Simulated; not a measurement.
Corundum Cr2O3 was calculated with LDA (plane waves, PAW).

Run with plane-wave cutoff 520 eV, 8×8×8 k mesh, spin-polarised with opposed moments, scalar-relativistic PAW data made under PBE.

Computed at the level's own relaxed cell.

Hill averages of the elastic tensor: K = 227.0 GPa, G = 87.2 GPa. Volume 8.860 Å³/atom, mean atomic mass 30.398 u.

**Question.** Work out the density, the sound velocities of a polycrystal and the elastic Debye temperature at this level.

**Answer.** ρ = 1.66054 × 30.398/8.860 = 5.697 g/cm³. v_l = √[(K + 4G/3)/ρ] = 7.762 km/s and v_t = √(G/ρ) = 3.912 km/s. The mean follows from 3/v_m³ = 1/v_l³ + 2/v_t³: v_m = 4.386 km/s. Θ_D = (ħ/k_B) v_m (6π²/V)^(1/3) = 76.38 K Å s/km × 4.386 × 1.8837 Å⁻¹ = 631 K, counting all atoms of the cell.

Measured, for comparison: Voigt–Reuss–Hill shear modulus 123 GPa (temperature not stated, not corrected to a static lattice, Hill average of measured single-crystal constants; as tabulated in Oses et al. (2018), arXiv:1811.08464). Computed (rounded) less measured: Voigt–Reuss–Hill shear modulus -29 %.

The program is a code for electronic structure.
